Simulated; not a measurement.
# BPN (doublet): one geometry, many settings at distance B1–N2 = 2.193 Å, part 2 of 2

Gaussian basis; the settings change from run to run. Earlier steps stand in the parts before.

### Step 5. CCSD(T) on UHF/6-31++G**

Contents of in.yaml:

```yaml
crystal:
  periodic: [false, false, false]
  atoms:
    - {symbol: B, position_ang: [0.000000, -0.181224, 1.955567]}
    - {symbol: N, position_ang: [0.000000, 0.165263, -0.209888]}
    - {symbol: P, position_ang: [0.000000, 0.015961, -1.745680]}
basis:
  gaussian: {orbitals: "6-31++G**", point_charges: [{charge: -0.50, position_ang: [3.804, -0.563, -0.418]}]}
magnetization: {spin_polarized: true, initial_magnetization: 1}
correlation: {method: ccsd_t, electrons: outside_noble_gas, diis_vectors: 2}
accuracy: high
```

Run with:

```bash
$ dft run in.yaml --threads 1 --pin off --events-out ev --progress --plain --max-ram 2393MiB
```

Log:

```text
Functional definition: HF
  name "HF"
  cite "Fock, Z. Phys. 61, 126 (1930) doi:10.1007/BF01340294"
  parent pbe
  exchange = exact_x
  correlation = 0
1073 factors; integrals over basis functions are off by at most 4.1e-9 eV
mean field evaluation 1: about -11414.5205 eV, gradient 2.8e1 eV
mean field evaluation 2: about -11414.5599 eV, gradient 2.8e1 eV
mean field evaluation 4: about -11418.6007 eV, gradient 2.6e0 eV
mean field evaluation 8: about -11418.6928 eV, gradient 5.1e-1 eV
mean field evaluation 16: about -11419.7081 eV, gradient 1.4e0 eV
mean field evaluation 32: about -11419.4076 eV, gradient 3.6e0 eV
mean field evaluation 64: about -11419.5978 eV, gradient 2.0e-6 eV
mean field evaluation 96: about -11418.5900 eV, gradient 5.4e-1 eV
mean field evaluation 128: about -11418.7077 eV, gradient 3.5e-1 eV
mean field evaluation 160: about -11418.4155 eV, gradient 6.1e0 eV
mean field evaluation 192: about -11419.7021 eV, gradient 1.3e0 eV
mean field evaluation 224: about -11414.0775 eV, gradient 1.6e1 eV
mean field evaluation 256: about -11419.7563 eV, gradient 3.6e-1 eV
mean field evaluation 288: about -11418.6448 eV, gradient 1.2e0 eV
mean field evaluation 320: about -11418.3800 eV, gradient 2.6e0 eV
mean field evaluation 352: about -11418.9500 eV, gradient 1.9e0 eV
mean field evaluation 384: about -11418.8018 eV, gradient 1.2e0 eV
mean field evaluation 416: about -11419.6964 eV, gradient 3.8e-2 eV
mean field evaluation 448: about -11418.3965 eV, gradient 4.1e0 eV
mean field evaluation 480: about -11416.1677 eV, gradient 7.3e-1 eV
mean field evaluation 512: about -11418.0119 eV, gradient 4.0e0 eV
mean field evaluation 544: about -11417.1388 eV, gradient 2.7e-1 eV
mean field evaluation 576: about -11417.1641 eV, gradient 4.3e-1 eV
mean field evaluation 608: about -11416.7929 eV, gradient 6.1e0 eV
mean field evaluation 640: about -11416.3187 eV, gradient 1.1e0 eV
mean field evaluation 672: about -11417.2441 eV, gradient 6.1e-1 eV
mean field evaluation 704: about -11417.3899 eV, gradient 2.3e-4 eV
mean field evaluation 736: about -11418.5804 eV, gradient 3.8e-1 eV
mean field evaluation 768: about -11419.0849 eV, gradient 7.4e-3 eV
mean field evaluation 800: about -11416.2515 eV, gradient 1.2e0 eV
mean field evaluation 832: about -11419.0862 eV, gradient 2.2e-1 eV
mean field -11419.76270674 eV, -419.6685388795 hartree, gradient 4.0e-8 eV, S^2 1.691282; 18 other end points of the search recorded, 0 dependent functions left out
determinant -11419.76270674 eV, -419.6685388795 hartree, with singles and doubles -11429.01210048 eV, -420.0084478302 hartree
determinant -11419.69733887 eV, -419.6661366546 hartree, with singles and doubles -11428.94330905 eV, -420.0059197917 hartree
determinant -11419.59779035 eV, -419.6624783140 hartree, with singles and doubles -11428.90951708 eV, -420.0046779598 hartree
determinant -11417.38991445 eV, -419.5813403710 hartree, with singles and doubles -11425.49655142 eV, -419.8792537851 hartree
determinant -11419.76270674 eV, -419.6685388795 hartree, with singles and doubles -11429.03955943 eV, -420.0094569276 hartree
determinant -11419.69733887 eV, -419.6661366546 hartree, with singles and doubles -11428.97405028 eV, -420.0070495108 hartree
determinant -11419.59779035 eV, -419.6624783140 hartree, with singles and doubles -11428.95929276 eV, -420.0065071822 hartree
determinant -11419.09159620 eV, -419.6438760220 hartree, with singles and doubles -11429.03809503 eV, -420.0094031120 hartree
determinant -11419.09159620 eV, -419.6438760220 hartree, with singles and doubles -11429.04322165 eV, -420.0095915118 hartree
determinant -11419.08491496 eV, -419.6436304911 hartree, with singles and doubles -11429.04492264 eV, -420.0096540223 hartree
determinant -11419.08491496 eV, -419.6436304911 hartree, with singles and doubles -11429.03981598 eV, -420.0094663557 hartree
7 core orbitals not correlated: weight in the atoms' cores, before any rotation towards them, 1.000 or more for the frozen orbitals, at most 0.000 for the correlated occupied ones
reference -11419.76270674 eV, -419.6685388795 hartree; 7, 6 occupied and 47, 48 virtual orbitals, 1073 factors
second order -7.15801799 eV of doubles, -0.00000000 eV of singles
cycle   1  -9.27685696 eV  change   -4.3e-6 eV  update   5.1e-6
cycle   2  -9.27686294 eV  change   -6.0e-6 eV  update   4.2e-6
cycle   3  -9.27687157 eV  change   -8.6e-6 eV  update   3.3e-6
cycle   4  -9.27687510 eV  change   -3.5e-6 eV  update   2.1e-6
cycle   5  -9.27687763 eV  change   -2.5e-6 eV  update   1.6e-6
cycle   6  -9.27687854 eV  change   -9.1e-7 eV  update   1.1e-6
cycle   7  -9.27687820 eV  change    3.4e-7 eV  update   8.8e-7
cycle   8  -9.27687752 eV  change    6.8e-7 eV  update   7.7e-7
cycle   9  -9.27687661 eV  change    9.1e-7 eV  update   7.0e-7
cycle  10  -9.27687625 eV  change    3.7e-7 eV  update   6.8e-7
cycle  11  -9.27687552 eV  change    7.3e-7 eV  update   6.5e-7
cycle  12  -9.27687432 eV  change    1.2e-6 eV  update   6.2e-7
cycle  13  -9.27687369 eV  change    6.3e-7 eV  update   5.8e-7
cycle  14  -9.27687335 eV  change    3.3e-7 eV  update   5.7e-7
cycle  15  -9.27687291 eV  change    4.4e-7 eV  update   5.6e-7
cycle  16  -9.27687253 eV  change    3.9e-7 eV  update   5.4e-7
cycle  17  -9.27687239 eV  change    1.4e-7 eV  update   5.1e-7
cycle  18  -9.27687254 eV  change   -1.5e-7 eV  update   4.7e-7
cycle  19  -9.27687280 eV  change   -2.6e-7 eV  update   4.1e-7
cycle  20  -9.27687314 eV  change   -3.4e-7 eV  update   3.4e-7
cycle  21  -9.27687354 eV  change   -4.0e-7 eV  update   3.0e-7
cycle  22  -9.27687388 eV  change   -3.5e-7 eV  update   2.5e-7
cycle  23  -9.27687406 eV  change   -1.7e-7 eV  update   2.0e-7
cycle  24  -9.27687412 eV  change   -6.7e-8 eV  update   1.8e-7
cycle  25  -9.27687411 eV  change    9.7e-9 eV  update   1.6e-7
cycle  26  -9.27687406 eV  change    5.4e-8 eV  update   1.5e-7
cycle  27  -9.27687400 eV  change    6.0e-8 eV  update   1.4e-7
cycle  28  -9.27687395 eV  change    5.3e-8 eV  update   1.3e-7
cycle  29  -9.27687391 eV  change    3.7e-8 eV  update   1.3e-7
cycle  30  -9.27687387 eV  change    4.0e-8 eV  update   1.3e-7
cycle  31  -9.27687383 eV  change    4.2e-8 eV  update   1.2e-7
cycle  32  -9.27687379 eV  change    3.3e-8 eV  update   1.2e-7
cycle  33  -9.27687378 eV  change    1.2e-8 eV  update   1.2e-7
cycle  34  -9.27687378 eV  change    6.9e-9 eV  update   1.2e-7
cycle  35  -9.27687378 eV  change   -1.4e-9 eV  update   1.1e-7
cycle  36  -9.27687379 eV  change   -1.0e-8 eV  update   1.1e-7
cycle  37  -9.27687381 eV  change   -1.9e-8 eV  update   1.0e-7
cycle  38  -9.27687384 eV  change   -3.4e-8 eV  update   9.6e-8
cycle  39  -9.27687388 eV  change   -3.7e-8 eV  update   8.5e-8
cycle  40  -9.27687391 eV  change   -3.0e-8 eV  update   7.1e-8
cycle  41  -9.27687392 eV  change   -1.5e-8 eV  update   6.0e-8
cycle  42  -9.27687393 eV  change   -2.7e-9 eV  update   5.2e-8
cycle  43  -9.27687392 eV  change    5.2e-9 eV  update   4.6e-8
cycle  44  -9.27687392 eV  change    4.3e-9 eV  update   3.9e-8
cycle  45  -9.27687391 eV  change    4.5e-9 eV  update   3.6e-8
cycle  46  -9.27687391 eV  change    3.7e-9 eV  update   3.5e-8
cycle  47  -9.27687390 eV  change    5.2e-9 eV  update   3.4e-8
cycle  48  -9.27687390 eV  change    2.8e-9 eV  update   3.3e-8
cycle  49  -9.27687390 eV  change    1.3e-9 eV  update   3.2e-8
cycle  50  -9.27687390 eV  change   4.9e-10 eV  update   3.2e-8
cycle  51  -9.27687390 eV  change   3.1e-10 eV  update   3.1e-8
cycle  52  -9.27687390 eV  change  -2.5e-10 eV  update   3.1e-8
cycle  53  -9.27687390 eV  change  -2.9e-10 eV  update   3.0e-8
cycle  54  -9.27687390 eV  change  -6.9e-10 eV  update   2.9e-8
cycle  55  -9.27687390 eV  change  -5.1e-10 eV  update   2.8e-8
cycle  56  -9.27687390 eV  change  -4.2e-10 eV  update   2.7e-8
cycle  57  -9.27687390 eV  change   6.5e-10 eV  update   2.4e-8
cycle  58  -9.27687390 eV  change    1.2e-9 eV  update   2.1e-8
cycle  59  -9.27687390 eV  change    2.6e-9 eV  update   1.8e-8
cycle  60  -9.27687389 eV  change    3.2e-9 eV  update   1.6e-8
cycle  61  -9.27687389 eV  change    2.6e-9 eV  update   1.2e-8
cycle  62  -9.27687389 eV  change    1.3e-9 eV  update   1.1e-8
cycle  63  -9.27687389 eV  change    1.3e-9 eV  update   1.0e-8
cycle  64  -9.27687389 eV  change    1.1e-9 eV  update   9.3e-9
cycle  65  -9.27687389 eV  change   5.6e-10 eV  update   8.7e-9
cycle  66  -9.27687388 eV  change   1.4e-10 eV  update   8.5e-9
cycle  67  -9.27687388 eV  change   1.5e-10 eV  update   8.4e-9
cycle  68  -9.27687388 eV  change   2.8e-11 eV  update   8.3e-9
cycle  69  -9.27687388 eV  change   5.1e-12 eV  update   8.2e-9
cycle  70  -9.27687388 eV  change  -8.1e-11 eV  update   8.1e-9
cycle  71  -9.27687388 eV  change  -1.1e-10 eV  update   8.0e-9
cycle  72  -9.27687389 eV  change  -2.0e-10 eV  update   7.8e-9
cycle  73  -9.27687389 eV  change  -2.9e-10 eV  update   7.6e-9
cycle  74  -9.27687389 eV  change  -6.4e-10 eV  update   7.2e-9
cycle  75  -9.27687389 eV  change  -4.5e-10 eV  update   6.6e-9
cycle  76  -9.27687389 eV  change  -5.8e-10 eV  update   6.1e-9
cycle  77  -9.27687389 eV  change  -6.2e-10 eV  update   5.2e-9
cycle  78  -9.27687389 eV  change  -5.6e-10 eV  update   4.1e-9
cycle  79  -9.27687389 eV  change  -1.9e-10 eV  update   3.5e-9
cycle  80  -9.27687389 eV  change  -2.1e-10 eV  update   3.1e-9
cycle  81  -9.27687389 eV  change  -1.2e-10 eV  update   2.7e-9
cycle  82  -9.27687389 eV  change  -9.2e-11 eV  update   2.4e-9
cycle  83  -9.27687389 eV  change  -3.3e-11 eV  update   2.3e-9
cycle  84  -9.27687389 eV  change  -5.9e-11 eV  update   2.2e-9
cycle  85  -9.27687389 eV  change  -2.4e-11 eV  update   2.2e-9
cycle  86  -9.27687389 eV  change  -2.3e-11 eV  update   2.1e-9
cycle  87  -9.27687389 eV  change  -1.6e-11 eV  update   2.1e-9
cycle  88  -9.27687389 eV  change  -1.8e-11 eV  update   2.1e-9
cycle  89  -9.27687389 eV  change   2.8e-12 eV  update   2.1e-9
cycle  90  -9.27687389 eV  change   2.9e-13 eV  update   2.0e-9
cycle  91  -9.27687389 eV  change   3.7e-11 eV  update   2.0e-9
cycle  92  -9.27687389 eV  change   3.6e-11 eV  update   1.9e-9
cycle  93  -9.27687389 eV  change   1.3e-10 eV  update   1.8e-9
cycle  94  -9.27687389 eV  change   1.8e-10 eV  update   1.6e-9
perturbative correction -0.49364349 eV, -0.0181410636 hartree
Total energy: -11429.53322412 eV, -420.0275987705 hartree
```

Wall time 2.7 min (1 thread of Arm Neoverse N1, shared host).

From the report: ⟨S²⟩ of the determinant 1.691 (pure doublet: 0.75); correlation -9.7705 eV; T1 0.102; largest double amplitude 0.07. The determinant is far from a pure spin state, so its energy mixes those of several spin states (harmless only where they are near-degenerate, as at dissociation).

### Step 6. The runs in one table

 † marks a result that the program doubts.

| level | correlated | functions | energy (eV) | time |
| --- | --- | --- | --- | --- |
| CCSDT(Q)/B on UHF/6-31G | valence | 31 | -11424.2614 | 40 s |
| BCCD(T)/cc-pVDZ (on r2SCAN orbitals) † | outside noble gas | 46 | -11430.1449 | 1.8 min |
| CCSDT(Q)/6-31G (on B3LYP orbitals) † | valence | 31 | -11424.2218 | 3.7 min |
| CCSD(T) on UHF/6-31++G** (beside a point charge) | outside noble gas | 61 | -11429.5332 | 2.7 min |

### Step 7. Summary of results

This closing draws on all 2 parts.

| quantity | value |
| --- | --- |
| runs | 4 |
| quickest | CCSDT(Q)/B on UHF/6-31G, 40 s |
| slowest | CCSDT(Q)/6-31G (on B3LYP orbitals) †, 3.7 min |

What this shows: Total energies in different bases, with other cores or another treatment of relativity can't be set against each other. CCSDT(Q)/6-31G (on B3LYP orbitals) † took 6 times as long as CCSDT(Q)/B on UHF/6-31G; the jobs differ in more than the method.
